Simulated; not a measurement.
# BH4+ (triplet): r2SCANh, wB97M-V, B2PLYP over a scan of the scale of all distances, cc-pVDZ, part 2 of 3

Gaussian basis; cc-pVDZ, all electrons in the functionals, frozen cores in the correlation of double hybrids and RPA. The steps go on from the part before.

## (13) wB97M-V, 1.276

File in.yaml:

```yaml
crystal:
  periodic: [false, false, false]
  atoms:
    - {symbol: B, position_ang: [0.000000, 0.000000, 0.000000]}
    - {symbol: H, position_ang: [0.602878, 0.620513, 1.349120]}
    - {symbol: H, position_ang: [-0.619869, -0.600848, 1.350321]}
    - {symbol: H, position_ang: [-0.602161, 0.601509, -1.358018]}
    - {symbol: H, position_ang: [0.619152, -0.621174, -1.341423]}
basis:
  gaussian: {orbitals: cc-pVDZ}
total_charge: 1
magnetization: {spin_polarized: true, initial_magnetization: 2}
hamiltonian: {xc: {name: wB97M-V}}
output: {forces: true, orbitals: {seedname: orbitals}}
```

Run with:

```sh
> dft run in.yaml --threads 1 --pin off --events-out ev --progress --plain --max-ram 2393MiB
```

The log of the run:

```text
Functional definition: wB97M-V
  name "wB97M-V"
  cite "Mardirossian & Head-Gordon, J. Chem. Phys. 144, 214110 (2016) doi:10.1063/1.4952647"
  cite "Becke, J. Chem. Phys. 107, 8554 (1997) doi:10.1063/1.475007"
  cite "Vydrov & Van Voorhis, J. Chem. Phys. 133, 244103 (2010) doi:10.1063/1.3521275"
  # Of w^i u^j: cxij and so on, Table III.
  parameter omega = 0.3/bohr
  parameter cx = 0.15
  parameter cx01 = 1.007
  parameter cx10 = 0.259
  parameter css00 = 0.443
  parameter css04 = -1.437
  parameter css10 = -4.535
  parameter css20 = -3.390
  parameter css43 = 4.278
  parameter cos00 = 1.000
  parameter cos10 = 1.358
  parameter cos20 = 2.924
  parameter cos21 = -8.812
  parameter cos60 = -1.390
  parameter cos61 = 9.142
  parameter b = 6.0
  parameter c = 0.01
  gx(w, u) = 1 - cx + cx01*u + cx10*w
  gss(w, u) = css00 + css04*u^4 + css10*w + css20*w^2 + css43*w^4*u^3
  gos(w, u) = cos00 + cos10*w + (cos20 + cos21*u)*w^2 + (cos60 + cos61*u)*w^6
  exchange = spin_sum(e_x_unif_sr(omega)*gx(b97_w, b97_u_x)) + cx*exact_x_sr(omega) + exact_x_lr(omega)
  correlation = spin_sum(e_c_pw_mod_same_spin*gss(b97_w, b97_u_same))
      + integral(e_c_pw_mod_opposite_spin*gos(b97_w_opposite, b97_u_opposite)) + vv10(b, c)
313 factors; integrals over basis functions are off by at most 6.5e-4 eV
126 factors; integrals over basis functions are off by at most 1.7e-5 eV
mean field evaluation 1: about -722.9650 eV, gradient 6.4e0 eV
mean field evaluation 2: about -723.2805 eV, gradient 2.6e0 eV
mean field evaluation 4: about -723.3406 eV, gradient 4.2e-2 eV
mean field evaluation 8: about -723.3385 eV, gradient 8.2e-4 eV
mean field -723.33845882 eV, -26.5821980654 hartree, gradient 2.7e-5 eV, S^2 2.003262; 0 other end points of the search recorded, 0 dependent functions left out
the calculation of the forces begins
reference -723.33849027 eV, -26.5821992209 hartree; 5, 3 occupied and 29, 31 virtual orbitals, 313 factors
Total energy: -723.33849027 eV, -26.5821992209 hartree
Atom 0 at     0.000000     0.000000     0.000000 Å, force     0.000000    -0.000000    -0.000000 eV/Å
Atom 1 at     0.602878     0.620513     1.349120 Å, force    -0.979634    -1.011638    -2.438992 eV/Å
Atom 2 at    -0.619869    -0.600848     1.350321 Å, force     1.010349     0.976089    -2.440947 eV/Å
Atom 3 at    -0.602161     0.601509    -1.358018 Å, force     0.978467    -0.977164     2.453473 eV/Å
Atom 4 at     0.619152    -0.621174    -1.341423 Å, force    -1.009183     1.012714     2.426466 eV/Å
Dipole moment:    -0.000000     0.000000     0.000000 e Å
```

Wall time 1.8 s (1 thread of Arm Neoverse V2, shared host).

From the report: ⟨S²⟩ of the determinant 2.003 (pure triplet: 2.00).

From 1.000: +56.5 kcal/mol.

## (14) wB97M-V, 1.499

File in.yaml:

```yaml
crystal:
  periodic: [false, false, false]
  atoms:
    - {symbol: B, position_ang: [0.000000, 0.000000, 0.000000]}
    - {symbol: H, position_ang: [0.708240, 0.728956, 1.584899]}
    - {symbol: H, position_ang: [-0.728200, -0.705855, 1.586310]}
    - {symbol: H, position_ang: [-0.707397, 0.706631, -1.595351]}
    - {symbol: H, position_ang: [0.727358, -0.729733, -1.575857]}
basis:
  gaussian: {orbitals: cc-pVDZ}
total_charge: 1
magnetization: {spin_polarized: true, initial_magnetization: 2}
hamiltonian: {xc: {name: wB97M-V}}
output: {forces: true, orbitals: {seedname: orbitals}}
```

Launched as before.

The log of the run:

```text
Functional definition: wB97M-V
  name "wB97M-V"
  cite "Mardirossian & Head-Gordon, J. Chem. Phys. 144, 214110 (2016) doi:10.1063/1.4952647"
  cite "Becke, J. Chem. Phys. 107, 8554 (1997) doi:10.1063/1.475007"
  cite "Vydrov & Van Voorhis, J. Chem. Phys. 133, 244103 (2010) doi:10.1063/1.3521275"
  # Of w^i u^j: cxij and so on, Table III.
  parameter omega = 0.3/bohr
  parameter cx = 0.15
  parameter cx01 = 1.007
  parameter cx10 = 0.259
  parameter css00 = 0.443
  parameter css04 = -1.437
  parameter css10 = -4.535
  parameter css20 = -3.390
  parameter css43 = 4.278
  parameter cos00 = 1.000
  parameter cos10 = 1.358
  parameter cos20 = 2.924
  parameter cos21 = -8.812
  parameter cos60 = -1.390
  parameter cos61 = 9.142
  parameter b = 6.0
  parameter c = 0.01
  gx(w, u) = 1 - cx + cx01*u + cx10*w
  gss(w, u) = css00 + css04*u^4 + css10*w + css20*w^2 + css43*w^4*u^3
  gos(w, u) = cos00 + cos10*w + (cos20 + cos21*u)*w^2 + (cos60 + cos61*u)*w^6
  exchange = spin_sum(e_x_unif_sr(omega)*gx(b97_w, b97_u_x)) + cx*exact_x_sr(omega) + exact_x_lr(omega)
  correlation = spin_sum(e_c_pw_mod_same_spin*gss(b97_w, b97_u_same))
      + integral(e_c_pw_mod_opposite_spin*gos(b97_w_opposite, b97_u_opposite)) + vv10(b, c)
319 factors; integrals over basis functions are off by at most 1.0e-3 eV
126 factors; integrals over basis functions are off by at most 2.0e-5 eV
mean field evaluation 1: about -719.7825 eV, gradient 4.9e0 eV
mean field evaluation 2: about -720.0250 eV, gradient 2.6e0 eV
mean field evaluation 4: about -720.1041 eV, gradient 2.6e-1 eV
mean field evaluation 8: about -720.1067 eV, gradient 1.8e-2 eV
mean field -720.10676059 eV, -26.4634353457 hartree, gradient 8.7e-5 eV, S^2 2.020618; 0 other end points of the search recorded, 0 dependent functions left out
the calculation of the forces begins
reference -720.10679377 eV, -26.4634365652 hartree; 5, 3 occupied and 29, 31 virtual orbitals, 319 factors
Total energy: -720.10679377 eV, -26.4634365652 hartree
Atom 0 at     0.000000     0.000000     0.000000 Å, force     0.000000    -0.000000    -0.000001 eV/Å
Atom 1 at     0.708240     0.728956     1.584899 Å, force    -0.872777    -0.905353    -2.472319 eV/Å
Atom 2 at    -0.728200    -0.705855     1.586310 Å, force     0.903911     0.869320    -2.474064 eV/Å
Atom 3 at    -0.707397     0.706631    -1.595351 Å, force     0.871736    -0.870282     2.485248 eV/Å
Atom 4 at     0.727358    -0.729733    -1.575857 Å, force    -0.902870     0.906315     2.461136 eV/Å
Dipole moment:    -0.000000     0.000000     0.000000 e Å
```

It took 1.9 s on 1 thread of Arm Neoverse V2, shared host.

From the report: ⟨S²⟩ of the determinant 2.021 (pure triplet: 2.00).

From 1.000: +131.0 kcal/mol.

## (15) wB97M-V, 1.739

File in.yaml:

```yaml
crystal:
  periodic: [false, false, false]
  atoms:
    - {symbol: B, position_ang: [0.000000, 0.000000, 0.000000]}
    - {symbol: H, position_ang: [0.821634, 0.845667, 1.838652]}
    - {symbol: H, position_ang: [-0.844790, -0.818867, 1.840289]}
    - {symbol: H, position_ang: [-0.820656, 0.819768, -1.850778]}
    - {symbol: H, position_ang: [0.843813, -0.846568, -1.828163]}
basis:
  gaussian: {orbitals: cc-pVDZ}
total_charge: 1
magnetization: {spin_polarized: true, initial_magnetization: 2}
hamiltonian: {xc: {name: wB97M-V}}
output: {forces: true, orbitals: {seedname: orbitals}}
```

Same command.

The log of the run:

```text
Functional definition: wB97M-V
  name "wB97M-V"
  cite "Mardirossian & Head-Gordon, J. Chem. Phys. 144, 214110 (2016) doi:10.1063/1.4952647"
  cite "Becke, J. Chem. Phys. 107, 8554 (1997) doi:10.1063/1.475007"
  cite "Vydrov & Van Voorhis, J. Chem. Phys. 133, 244103 (2010) doi:10.1063/1.3521275"
  # Of w^i u^j: cxij and so on, Table III.
  parameter omega = 0.3/bohr
  parameter cx = 0.15
  parameter cx01 = 1.007
  parameter cx10 = 0.259
  parameter css00 = 0.443
  parameter css04 = -1.437
  parameter css10 = -4.535
  parameter css20 = -3.390
  parameter css43 = 4.278
  parameter cos00 = 1.000
  parameter cos10 = 1.358
  parameter cos20 = 2.924
  parameter cos21 = -8.812
  parameter cos60 = -1.390
  parameter cos61 = 9.142
  parameter b = 6.0
  parameter c = 0.01
  gx(w, u) = 1 - cx + cx01*u + cx10*w
  gss(w, u) = css00 + css04*u^4 + css10*w + css20*w^2 + css43*w^4*u^3
  gos(w, u) = cos00 + cos10*w + (cos20 + cos21*u)*w^2 + (cos60 + cos61*u)*w^6
  exchange = spin_sum(e_x_unif_sr(omega)*gx(b97_w, b97_u_x)) + cx*exact_x_sr(omega) + exact_x_lr(omega)
  correlation = spin_sum(e_c_pw_mod_same_spin*gss(b97_w, b97_u_same))
      + integral(e_c_pw_mod_opposite_spin*gos(b97_w_opposite, b97_u_opposite)) + vv10(b, c)
311 factors; integrals over basis functions are off by at most 9.0e-4 eV
126 factors; integrals over basis functions are off by at most 2.2e-5 eV
mean field evaluation 1: about -716.8111 eV, gradient 3.8e0 eV
mean field evaluation 2: about -717.0571 eV, gradient 2.3e0 eV
mean field evaluation 4: about -717.2008 eV, gradient 6.1e-1 eV
mean field evaluation 8: about -717.2266 eV, gradient 2.5e-2 eV
mean field evaluation 16: about -717.2266 eV, gradient 6.6e-5 eV
mean field evaluation 32: about -716.7859 eV, gradient 3.1e0 eV
mean field -717.58185901 eV, -26.3706469243 hartree, gradient 5.5e-6 eV, S^2 2.723526; 5 other end points of the search recorded, 0 dependent functions left out
the calculation of the forces begins
reference -717.58189467 eV, -26.3706482347 hartree; 5, 3 occupied and 29, 31 virtual orbitals, 311 factors
WARN: the results are in doubt because the forces break the atoms' symmetry
Total energy: -717.58189467 eV, -26.3706482347 hartree
Atom 0 at     0.000000     0.000000     0.000000 Å, force    -0.857658    -0.863185    -0.478084 eV/Å
Atom 1 at     0.821634     0.845667     1.838652 Å, force     0.016996     0.014342    -0.194143 eV/Å
Atom 2 at    -0.844790    -0.818867     1.840289 Å, force     0.631913     0.615960    -1.123226 eV/Å
Atom 3 at    -0.820656     0.819768    -1.850778 Å, force     0.269557    -0.048926     0.899971 eV/Å
Atom 4 at     0.843813    -0.846568    -1.828163 Å, force    -0.060808     0.281809     0.895482 eV/Å
Dipole moment:    -0.030989    -0.030629     0.023938 e Å
In doubt: the forces break the atoms' symmetry
```

Wall time 6 s (1 thread of Arm Neoverse V2, shared host).

From the report: ⟨S²⟩ of the determinant 2.724 (pure triplet: 2.00). The determinant is far from a pure spin state, so its energy mixes those of several spin states (harmless only where they are near-degenerate, as at dissociation). The program marks this result as in doubt; its last lines say why.

From 1.000: +189.2 kcal/mol.

## (16) wB97M-V, 2.030

File in.yaml:

```yaml
crystal:
  periodic: [false, false, false]
  atoms:
    - {symbol: B, position_ang: [0.000000, 0.000000, 0.000000]}
    - {symbol: H, position_ang: [0.959124, 0.987179, 2.146327]}
    - {symbol: H, position_ang: [-0.986155, -0.955894, 2.148238]}
    - {symbol: H, position_ang: [-0.957983, 0.956946, -2.160483]}
    - {symbol: H, position_ang: [0.985014, -0.988231, -2.134083]}
basis:
  gaussian: {orbitals: cc-pVDZ}
total_charge: 1
magnetization: {spin_polarized: true, initial_magnetization: 2}
hamiltonian: {xc: {name: wB97M-V}}
output: {orbitals: {seedname: orbitals}}
```

Same command.

The log of the run:

```text
Functional definition: wB97M-V
  name "wB97M-V"
  cite "Mardirossian & Head-Gordon, J. Chem. Phys. 144, 214110 (2016) doi:10.1063/1.4952647"
  cite "Becke, J. Chem. Phys. 107, 8554 (1997) doi:10.1063/1.475007"
  cite "Vydrov & Van Voorhis, J. Chem. Phys. 133, 244103 (2010) doi:10.1063/1.3521275"
  # Of w^i u^j: cxij and so on, Table III.
  parameter omega = 0.3/bohr
  parameter cx = 0.15
  parameter cx01 = 1.007
  parameter cx10 = 0.259
  parameter css00 = 0.443
  parameter css04 = -1.437
  parameter css10 = -4.535
  parameter css20 = -3.390
  parameter css43 = 4.278
  parameter cos00 = 1.000
  parameter cos10 = 1.358
  parameter cos20 = 2.924
  parameter cos21 = -8.812
  parameter cos60 = -1.390
  parameter cos61 = 9.142
  parameter b = 6.0
  parameter c = 0.01
  gx(w, u) = 1 - cx + cx01*u + cx10*w
  gss(w, u) = css00 + css04*u^4 + css10*w + css20*w^2 + css43*w^4*u^3
  gos(w, u) = cos00 + cos10*w + (cos20 + cos21*u)*w^2 + (cos60 + cos61*u)*w^6
  exchange = spin_sum(e_x_unif_sr(omega)*gx(b97_w, b97_u_x)) + cx*exact_x_sr(omega) + exact_x_lr(omega)
  correlation = spin_sum(e_c_pw_mod_same_spin*gss(b97_w, b97_u_same))
      + integral(e_c_pw_mod_opposite_spin*gos(b97_w_opposite, b97_u_opposite)) + vv10(b, c)
386 factors; their error is unknown
126 factors; integrals over basis functions are off by at most 2.7e-5 eV
mean field evaluation 1: about -713.5977 eV, gradient 6.3e0 eV
mean field evaluation 2: about -714.7539 eV, gradient 3.3e0 eV
mean field evaluation 4: about -715.1506 eV, gradient 6.8e-1 eV
mean field evaluation 8: about -715.1809 eV, gradient 8.4e-2 eV
mean field evaluation 16: about -715.1688 eV, gradient 1.7e-3 eV
mean field evaluation 32: about -713.2363 eV, gradient 5.6e0 eV
mean field evaluation 64: about -716.8829 eV, gradient 8.2e-2 eV
mean field evaluation 96: about -716.8714 eV, gradient 7.9e-5 eV
mean field -716.87140842 eV, -26.3445383464 hartree, gradient 2.4e-5 eV, S^2 2.938247; 7 other end points of the search recorded, 0 dependent functions left out
reference -716.87144779 eV, -26.3445397932 hartree; 5, 3 occupied and 29, 31 virtual orbitals, 386 factors
Total energy: -716.87144779 eV, -26.3445397932 hartree
```

Wall time 10 s (1 thread of Arm Neoverse V2, shared host).

From the report: ⟨S²⟩ of the determinant 2.938 (pure triplet: 2.00). The determinant is far from a pure spin state, so its energy mixes those of several spin states (harmless only where they are near-degenerate, as at dissociation).

From 1.000: +205.6 kcal/mol.

## (17) wB97M-V, 2.434

File in.yaml:

```yaml
crystal:
  periodic: [false, false, false]
  atoms:
    - {symbol: B, position_ang: [0.000000, 0.000000, 0.000000]}
    - {symbol: H, position_ang: [1.150004, 1.183642, 2.573478]}
    - {symbol: H, position_ang: [-1.182414, -1.146131, 2.575769]}
    - {symbol: H, position_ang: [-1.148636, 1.147392, -2.590451]}
    - {symbol: H, position_ang: [1.181047, -1.184903, -2.558797]}
basis:
  gaussian: {orbitals: cc-pVDZ}
total_charge: 1
magnetization: {spin_polarized: true, initial_magnetization: 2}
hamiltonian: {xc: {name: wB97M-V}}
output: {orbitals: {seedname: orbitals}}
```

Same command.

The log of the run:

```text
Functional definition: wB97M-V
  name "wB97M-V"
  cite "Mardirossian & Head-Gordon, J. Chem. Phys. 144, 214110 (2016) doi:10.1063/1.4952647"
  cite "Becke, J. Chem. Phys. 107, 8554 (1997) doi:10.1063/1.475007"
  cite "Vydrov & Van Voorhis, J. Chem. Phys. 133, 244103 (2010) doi:10.1063/1.3521275"
  # Of w^i u^j: cxij and so on, Table III.
  parameter omega = 0.3/bohr
  parameter cx = 0.15
  parameter cx01 = 1.007
  parameter cx10 = 0.259
  parameter css00 = 0.443
  parameter css04 = -1.437
  parameter css10 = -4.535
  parameter css20 = -3.390
  parameter css43 = 4.278
  parameter cos00 = 1.000
  parameter cos10 = 1.358
  parameter cos20 = 2.924
  parameter cos21 = -8.812
  parameter cos60 = -1.390
  parameter cos61 = 9.142
  parameter b = 6.0
  parameter c = 0.01
  gx(w, u) = 1 - cx + cx01*u + cx10*w
  gss(w, u) = css00 + css04*u^4 + css10*w + css20*w^2 + css43*w^4*u^3
  gos(w, u) = cos00 + cos10*w + (cos20 + cos21*u)*w^2 + (cos60 + cos61*u)*w^6
  exchange = spin_sum(e_x_unif_sr(omega)*gx(b97_w, b97_u_x)) + cx*exact_x_sr(omega) + exact_x_lr(omega)
  correlation = spin_sum(e_c_pw_mod_same_spin*gss(b97_w, b97_u_same))
      + integral(e_c_pw_mod_opposite_spin*gos(b97_w_opposite, b97_u_opposite)) + vv10(b, c)
386 factors; their error is unknown
126 factors; integrals over basis functions are off by at most 5.7e-5 eV
mean field evaluation 1: about -711.8126 eV, gradient 7.4e0 eV
mean field evaluation 2: about -713.6046 eV, gradient 3.8e0 eV
mean field evaluation 4: about -714.0815 eV, gradient 5.1e-1 eV
mean field evaluation 8: about -714.0940 eV, gradient 9.6e-2 eV
mean field evaluation 16: about -714.0841 eV, gradient 2.6e-3 eV
mean field evaluation 32: about -716.4203 eV, gradient 1.0e-1 eV
mean field evaluation 64: about -711.8126 eV, gradient 7.4e0 eV
mean field -716.41098632 eV, -26.3276181466 hartree, gradient 4.4e-5 eV, S^2 2.986080; 7 other end points of the search recorded, 0 dependent functions left out
reference -716.41103015 eV, -26.3276197573 hartree; 5, 3 occupied and 29, 31 virtual orbitals, 386 factors
Total energy: -716.41103015 eV, -26.3276197573 hartree
```

Wall time 6.5 s (1 thread of Arm Neoverse V2, shared host).

From the report: ⟨S²⟩ of the determinant 2.986 (pure triplet: 2.00). The determinant is far from a pure spin state, so its energy mixes those of several spin states (harmless only where they are near-degenerate, as at dissociation).

From 1.000: +216.2 kcal/mol.

## (18) B2PLYP, 0.872

File in.yaml:

```yaml
crystal:
  periodic: [false, false, false]
  atoms:
    - {symbol: B, position_ang: [0.000000, 0.000000, 0.000000]}
    - {symbol: H, position_ang: [0.411998, 0.424049, 0.921969]}
    - {symbol: H, position_ang: [-0.423609, -0.410611, 0.922790]}
    - {symbol: H, position_ang: [-0.411508, 0.411062, -0.928050]}
    - {symbol: H, position_ang: [0.423119, -0.424501, -0.916709]}
basis:
  gaussian: {orbitals: cc-pVDZ}
total_charge: 1
magnetization: {spin_polarized: true, initial_magnetization: 2}
hamiltonian: {xc: {name: B2PLYP}}
correlation: {electrons: outside_noble_gas}
```

Launched as before.

The log of the run, cut to the lines that bear on the results:

```text
Functional definition: B2PLYP
  name "B2PLYP"
  cite "Grimme, J. Chem. Phys. 124, 034108 (2006) doi:10.1063/1.2148954"
  cite "Becke, Phys. Rev. A 38, 3098 (1988) doi:10.1103/PhysRevA.38.3098"
  cite "Lee, Yang & Parr, Phys. Rev. B 37, 785 (1988) doi:10.1103/PhysRevB.37.785"
[...]
303 factors; integrals over basis functions are off by at most 1.3e-3 eV
[...]
mean field -723.46029636 eV, -26.5866755122 hartree, gradient 1.5e-6 eV, S^2 2.005478; 0 other end points of the search recorded, 0 dependent functions left out
1 core orbitals not correlated: weight in the atoms' cores, before any rotation towards them, 1.000 or more for the frozen orbitals, at most 0.000 for the correlated occupied ones
reference -723.46039968 eV, -26.5866793093 hartree; 4, 2 occupied and 29, 31 virtual orbitals, 303 factors
second order -2.76148009 eV of doubles, -0.00000000 eV of singles
Total energy: -724.20599931 eV, -26.6140795900 hartree
```

Run time: 0.45 s. Hardware: 1 thread of Arm Neoverse V2, shared host.

From the report: ⟨S²⟩ of the determinant 2.005 (pure triplet: 2.00).

## (19) B2PLYP, 1.000

File in.yaml:

```yaml
crystal:
  periodic: [false, false, false]
  atoms:
    - {symbol: B, position_ang: [0.000000, 0.000000, 0.000000]}
    - {symbol: H, position_ang: [0.472475, 0.486295, 1.057304]}
    - {symbol: H, position_ang: [-0.485791, -0.470884, 1.058245]}
    - {symbol: H, position_ang: [-0.471913, 0.471402, -1.064277]}
    - {symbol: H, position_ang: [0.485229, -0.486813, -1.051272]}
basis:
  gaussian: {orbitals: cc-pVDZ}
total_charge: 1
magnetization: {spin_polarized: true, initial_magnetization: 2}
hamiltonian: {xc: {name: B2PLYP}}
correlation: {electrons: outside_noble_gas}
```

Same command.

The log of the run, cut to the lines that bear on the results:

```text
Functional definition: B2PLYP
  name "B2PLYP"
  cite "Grimme, J. Chem. Phys. 124, 034108 (2006) doi:10.1063/1.2148954"
  cite "Becke, Phys. Rev. A 38, 3098 (1988) doi:10.1103/PhysRevA.38.3098"
  cite "Lee, Yang & Parr, Phys. Rev. B 37, 785 (1988) doi:10.1103/PhysRevB.37.785"
[...]
305 factors; integrals over basis functions are off by at most 1.7e-3 eV
[...]
mean field -724.82803840 eV, -26.6369391052 hartree, gradient 3.3e-6 eV, S^2 2.005621; 0 other end points of the search recorded, 0 dependent functions left out
1 core orbitals not correlated: weight in the atoms' cores, before any rotation towards them, 1.000 or more for the frozen orbitals, at most 0.000 for the correlated occupied ones
reference -724.82814660 eV, -26.6369430814 hartree; 4, 2 occupied and 29, 31 virtual orbitals, 305 factors
second order -2.87118882 eV of doubles, -0.00000000 eV of singles
Total energy: -725.60336758 eV, -26.6654319270 hartree
```

Run time: 0.48 s. Hardware: 1 thread of Arm Neoverse V2, shared host.

From the report: ⟨S²⟩ of the determinant 2.006 (pure triplet: 2.00).

## (20) B2PLYP, 1.140

File in.yaml:

```yaml
crystal:
  periodic: [false, false, false]
  atoms:
    - {symbol: B, position_ang: [0.000000, 0.000000, 0.000000]}
    - {symbol: H, position_ang: [0.538621, 0.554376, 1.205327]}
    - {symbol: H, position_ang: [-0.553801, -0.536808, 1.206400]}
    - {symbol: H, position_ang: [-0.537981, 0.537398, -1.213276]}
    - {symbol: H, position_ang: [0.553161, -0.554967, -1.198450]}
basis:
  gaussian: {orbitals: cc-pVDZ}
total_charge: 1
magnetization: {spin_polarized: true, initial_magnetization: 2}
hamiltonian: {xc: {name: B2PLYP}}
correlation: {electrons: outside_noble_gas}
```

Launched as before.

The log of the run, cut to the lines that bear on the results:

```text
Functional definition: B2PLYP
  name "B2PLYP"
  cite "Grimme, J. Chem. Phys. 124, 034108 (2006) doi:10.1063/1.2148954"
  cite "Becke, Phys. Rev. A 38, 3098 (1988) doi:10.1103/PhysRevA.38.3098"
  cite "Lee, Yang & Parr, Phys. Rev. B 37, 785 (1988) doi:10.1103/PhysRevB.37.785"
[...]
305 factors; integrals over basis functions are off by at most 1.1e-3 eV
[...]
mean field -724.02708875 eV, -26.6075047485 hartree, gradient 3.0e-6 eV, S^2 2.006943; 0 other end points of the search recorded, 0 dependent functions left out
1 core orbitals not correlated: weight in the atoms' cores, before any rotation towards them, 1.000 or more for the frozen orbitals, at most 0.000 for the correlated occupied ones
reference -724.02720120 eV, -26.6075088809 hartree; 4, 2 occupied and 29, 31 virtual orbitals, 305 factors
second order -3.00557629 eV of doubles, -0.00000000 eV of singles
Total energy: -724.83870680 eV, -26.6373311616 hartree
```

Wall time 0.51 s (1 thread of Arm Neoverse V2, shared host).

From the report: ⟨S²⟩ of the determinant 2.007 (pure triplet: 2.00).

From 1.000: +17.6 kcal/mol.

(Continued in part 3 of 3.)
